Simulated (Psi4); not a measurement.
# A workflow on CH2Cl2 (dichloromethane)

Aim: a structure relaxation (BLYP/6-311G**), then the harmonic vibrations, then a single-point energy (MP2-F12/cc-pVDZ-F12) of CH2Cl2 (dichloromethane). 

The results are computed with Psi4 1.11.

**Experimental background.**

From NIST CCCBDB, for the gas: dipole moment 1.6 D.

The results are compared with them further down.

## (1) The structure to begin with

The species is CH2Cl2 (5 atoms), meant as a singlet with charge 0. As SMILES, `ClCCl`. Geometry: a rough force-field guess. The run starts from this shape.

Bond lengths: Cl1–C2 1.826 Å, C2–Cl3 1.784 Å, C2–H4 1.053 Å, C2–H5 1.075 Å. Angles: Cl1–C2–Cl3 113.0°, Cl1–C2–H4 104.6°, Cl1–C2–H5 109.0°, Cl3–C2–H4 109.3°, Cl3–C2–H5 108.8°, H4–C2–H5 112.2°.

## (2) A structure relaxation at BLYP/6-311G(d,p) (density fitting) (run 1)

The input, ch2cl2.in:

```
memory 1.6 GB

molecule m {
  Cl
  C 1 1.826223
  Cl 2 1.784155 1 112.96778
  H 2 1.052984 3 109.30143 1 -116.00248
  H 2 1.074671 4 112.2007 1 -117.99104
}

set {
  basis 6-311G**
  geom_maxiter 60
}

result, w = optimize('blyp', return_wfn=True)
```

The run is started by

```bash
$ psi4 -n 1 ch2cl2.in ch2cl2.out
```

ch2cl2.out:

```text
[...]
  Running in c1 symmetry.
[...]
  Nuclear repulsion =  132.130863639157837
[...]
  Multiplicity = 1
[...]
  Nalpha       = 21
  Nbeta        = 21
[...]
    Number of basis functions: 82
[...]
   @DF-RKS iter   1:  -959.52855115567377   -1.36383e-02   7.56448e-03 ADIIS/DIIS
[...]
   @DF-RKS iter   6:  -959.71062658425399   -9.14042e-11   8.91508e-09 DIIS
[...]
  @DF-RKS Final Energy:  -959.71062658425399
   => Energetics <=
    Nuclear Repulsion Energy =            131.1617840867750715
    One-Electron Energy =               -1583.8139621749658090
    Two-Electron Energy =                 555.5017910594403929
    DFT Exchange-Correlation Energy =     -62.5602395555035713
    Empirical Dispersion Energy =           0.0000000000000000
    VV10 Nonlocal Energy =                  0.0000000000000000
    Total Energy =                       -959.7106265842539869
[...]
  -Total Gradient:
     Atom            X                  Y                   Z
    ------   -----------------  -----------------  -----------------
       1       -0.000049874674     0.000018388380    -0.000020139971
       2        0.000192382641    -0.000075892321     0.000080482263
       3       -0.000051081775     0.000036193325    -0.000014120160
       4       -0.000079737669     0.000036030472    -0.000007768233
       5       -0.000011664029    -0.000006653765    -0.000033383485
[...]
    Final optimized geometry and variables:
    Molecular point group: c1
    Full point group: C1
    Geometry (in Angstrom), charge = 0, multiplicity = 1:
    CL
    C             1    1.813863
    CL            2    1.813420      1  113.469577
    H             2    1.090101      3  107.749131      1 -119.157289
    H             2    1.090182      4  112.678926      1 -118.583032
    Psi4 run time: 0:00:23.10
[...]
```

On the terminal:

```text
Optimizer: Optimization complete!
```

Wall time 25 s (1 thread of Intel Xeon Platinum 8259CL at 2.50GHz (Skylake/Cascade Lake), shared host); peak memory 0.46 GiB.

Steps, from the record of the run:

| step | energy from the first frame kept (eV) | largest force (eV/Å) |
| --- | --- | --- |
| 0 | 0.0000 | 1.3873 |
| 1 | -0.0397 | 0.3193 |
| 2 | -0.0418 | 0.2175 |
| 3 | -0.0428 | 0.0878 |
| 4 | -0.0431 | 0.0312 |
| 5 | -0.0431 | 0.0114 |

After the run. Bond lengths: Cl1–C2 1.814 Å, C2–Cl3 1.813 Å, C2–H4 1.090 Å, C2–H5 1.090 Å. Angles: Cl1–C2–Cl3 113.5°, Cl1–C2–H4 107.7°, Cl1–C2–H5 107.7°, Cl3–C2–H4 107.7°, Cl3–C2–H5 107.7°, H4–C2–H5 112.7°.

## (3) The harmonic vibrations at BLYP/6-311G(d,p) (density fitting) (run 2)

The input, ch2cl2.xyz:

```xyz
5
CH2Cl2
Cl     1.679551    -0.393841     0.257561
C     -0.100520    -0.101831     0.067357
Cl    -0.490891     1.298727    -1.016406
H     -0.537927    -0.996733    -0.375526
H     -0.506440     0.120054     1.054520
```

The input, calc.py:

```python
import psi4

psi4.set_memory('1600 MB')
psi4.set_num_threads(1)
psi4.core.set_output_file('ch2cl2.out', False)

with open('ch2cl2.xyz') as f:
    atoms = ''.join(f.readlines()[2:])
mol = psi4.geometry('0 1\n' + atoms + '')

psi4.set_options({
    'basis': '6-311G**',
    't': 600.0,
    'rotational_symmetry_number': 2,
})

e_tot, wfn = psi4.frequency("blyp", return_wfn=True)
print('E =', round(e_tot, 9))
print('wavenumbers / cm^-1:', wfn.frequencies().np.round(1))
for k in ('ZPVE', 'ENTHALPY', 'GIBBS FREE ENERGY'):
    print(f'{k}: {psi4.variable(k):.8f} Eh')
for k, v in sorted(psi4.core.scalar_variables().items()):
    print(f'{k:45s} {v:18.10f}')
```

The run is started by

```bash
$ python calc.py
```

ch2cl2.out:

```text
[...]
  Running in c1 symmetry.
[...]
  Nuclear repulsion =  131.161767583020548
[...]
  Multiplicity = 1
[...]
  Nalpha       = 21
  Nbeta        = 21
[...]
    Number of basis functions: 82
[...]
   @DF-RKS iter   1:  -959.54172475623920   -4.98145e-02   7.30854e-03 DIIS/ADIIS
[...]
   @DF-RKS iter  11:  -959.71062382934042   -2.67164e-11   8.55791e-09 DIIS
[...]
  @DF-RKS Final Energy:  -959.71062382934042
   => Energetics <=
    Nuclear Repulsion Energy =            131.1723184033661482
    One-Electron Energy =               -1583.8334758453495397
    Two-Electron Energy =                 555.5116133061408163
    DFT Exchange-Correlation Energy =     -62.5610796934977316
    Empirical Dispersion Energy =           0.0000000000000000
    VV10 Nonlocal Energy =                  0.0000000000000000
    Total Energy =                       -959.7106238293404203
[...]
  -Total Gradient:
     Atom            X                  Y                   Z
    ------   -----------------  -----------------  -----------------
       1        0.000039005067     0.000010467802     0.000036468425
       2       -0.000549697324    -0.000187549612     0.000428130200
       3        0.000016239580     0.000063414749     0.000107331578
       4        0.000162394976     0.000377243200     0.000458509000
       5        0.000325574324    -0.000269020224    -0.001026191617
[...]
  ==> Harmonic Vibrational Analysis <==
[...]
  Freq [cm^-1]                 270.3146            649.8910            658.5886
[...]
  IR activ [km/mol]             0.2165             192.5276            12.5620
[...]
  Freq [cm^-1]                 870.6787           1139.2633           1259.2330
[...]
  IR activ [km/mol]             4.5507              0.0006             48.0440
[...]
  Freq [cm^-1]                1412.6033           3049.0884           3128.7391
[...]
```

The script printed:

```text
Warning: used thermodynamics relations inappropriate for low-frequency modes: ['270.3146']
E = -959.710626584
wavenumbers / cm^-1: [ 270.3  649.9  658.6  870.7 1139.3 1259.2 1412.6 3049.1 3128.7]
ZPVE: 0.02833676 Eh
ENTHALPY: -959.67031114 Eh
GIBBS FREE ENERGY: -959.74246564 Eh
CURRENT ENERGY                                   -959.7106265844
CURRENT REFERENCE ENERGY                         -959.7106265844
DD SOLVATION ENERGY                                 0.0000000000
DFT FUNCTIONAL TOTAL ENERGY                      -959.7106265844
DFT TOTAL ENERGY                                 -959.7106265844
DFT VV10 ENERGY                                     0.0000000000
DFT XC ENERGY                                     -62.5602394651
ENTHALPY                                         -959.6703111412
ENTHALPY CORRECTION                                 0.0403154432
FINDIF NUMBER                                      25.0000000000
GIBBS FREE ENERGY                                -959.7424656441
GIBBS FREE ENERGY CORRECTION                       -0.0318390597
GRID ELECTRONS ALPHA                               21.0000024613
GRID ELECTRONS BETA                                21.0000024613
GRID ELECTRONS TOTAL                               42.0000049227
NUCLEAR REPULSION ENERGY                          131.1617675830
ONE-ELECTRON ENERGY                             -1583.8139286401
PCM POLARIZATION ENERGY                             0.0000000000
PE ENERGY                                           0.0000000000
SCF ITERATION ENERGY                             -959.7106265844
SCF ITERATIONS                                     11.0000000000
SCF TOTAL ENERGY                                 -959.7106265844
THERMAL ENERGY                                   -959.6722112275
THERMAL ENERGY CORRECTION                           0.0384153569
TWO-ELECTRON ENERGY                               555.5017739378
ZERO K ENTHALPY                                  -959.6822898244
ZPVE                                                0.0283367599
```

Wall time 1.8 min (1 thread of Intel Xeon Platinum 8259CL at 2.50GHz (Skylake/Cascade Lake), shared host); peak memory 0.46 GiB.

## (4) The energy at MP2-F12/cc-pVDZ-F12 (density fitting, density fitting for correlation) (run 3)

The input, job.dat:

```
memory 1600 mb

molecule molecule1 {
  Cl     1.679551    -0.393841     0.257561
  C     -0.100520    -0.101831     0.067357
  Cl    -0.490891     1.298727    -1.016406
  H     -0.537927    -0.996733    -0.375526
  H     -0.506440     0.120054     1.054520
}

set globals {
  basis       cc-pVDZ-F12
  freeze_core true
}

e_tot, wfn = energy('mp2-f12', return_wfn=True)
```

The run is started by

```bash
$ psi4 -i job.dat -o job.out -n 1
```

job.out:

```text
[...]
  Running in c1 symmetry.
[...]
  Nuclear repulsion =  131.161767583020548
[...]
  Multiplicity = 1
[...]
  Nalpha       = 21
  Nbeta        = 21
[...]
    Number of basis functions: 126
[...]
   @DF-RHF iter   1:  -958.04394239576084   -3.68637e-01   1.95746e-03 ADIIS/DIIS
[...]
   @DF-RHF iter  11:  -958.07371672309239   -5.11591e-12   3.67689e-09 DIIS
[...]
  @DF-RHF Final Energy:  -958.07371672309239
   => Energetics <=
    Nuclear Repulsion Energy =            131.1617675830205485
    One-Electron Energy =               -1583.7825664320002943
    Two-Electron Energy =                 494.5470821258874139
    Total Energy =                       -958.0737167230923887
[...]
 Multipole Moments:
 ------------------------------------------------------------------------------------
     Multipole            Electronic (a.u.)      Nuclear  (a.u.)        Total (a.u.)
 ------------------------------------------------------------------------------------
 L = 1.  Multiply by 2.5417464519 to convert [e a0] to [Debye]
 Dipole X            :          1.5552153           -2.0878359           -0.5326207
 Dipole Y            :          1.2417014           -1.6657285           -0.4240271
 Dipole Z            :         -1.0022136            1.3443549            0.3421413
 Magnitude           :                                                    0.7619347
[...]
```

Run time: 73 s. Hardware: 1 thread of Intel Xeon Platinum 8259CL at 2.50GHz (Skylake/Cascade Lake), shared host; peak memory 2.7 GiB.

## (5) What came out

```
                                                                    quantity             value
                               run 1, BLYP/6-311G**: total energy at the end     -959.71063 Eh
                                         run 1, BLYP/6-311G**: dipole moment            1.83 D
                                           run 1, BLYP/6-311G**: HOMO energy          -7.37 eV
                                           run 1, BLYP/6-311G**: LUMO energy          -1.66 eV
                                         run 1, BLYP/6-311G**: HOMO–LUMO gap           5.71 eV
                            run 2, BLYP/6-311G**: lowest harmonic wavenumber          270 cm⁻¹
                           run 2, BLYP/6-311G**: highest harmonic wavenumber         3129 cm⁻¹
                                     run 2, BLYP/6-311G**: zero-point energy       74.4 kJ/mol
run 2, BLYP/6-311G**: ideal-gas entropy at 600 K (symmetry number 2 as used)  75.5 cal/(mol K)
                                    run 3, MP2-F12/cc-pVDZ-F12: total energy     -958.71692 Eh
             run 3, MP2-F12/cc-pVDZ-F12: HOMO energy (Hartree–Fock orbitals)         -12.23 eV
             run 3, MP2-F12/cc-pVDZ-F12: LUMO energy (Hartree–Fock orbitals)           1.61 eV
           run 3, MP2-F12/cc-pVDZ-F12: HOMO–LUMO gap (Hartree–Fock orbitals)          13.84 eV
    run 3, MP2-F12/cc-pVDZ-F12: correlation energy (11 core orbitals frozen)        -635.5 mEh
```

In words: The optimisation (run 1, BLYP/6-311G**) took 6 steps and changed the energy by -0.043 eV. All 9 modes (run 2, BLYP/6-311G**) are real, so the shape is a minimum at this level. At BLYP/6-311G**: The measured dipole moment is 1.60 D (NIST CCCBDB); the computed value is 0.23 D (14 %) too high.
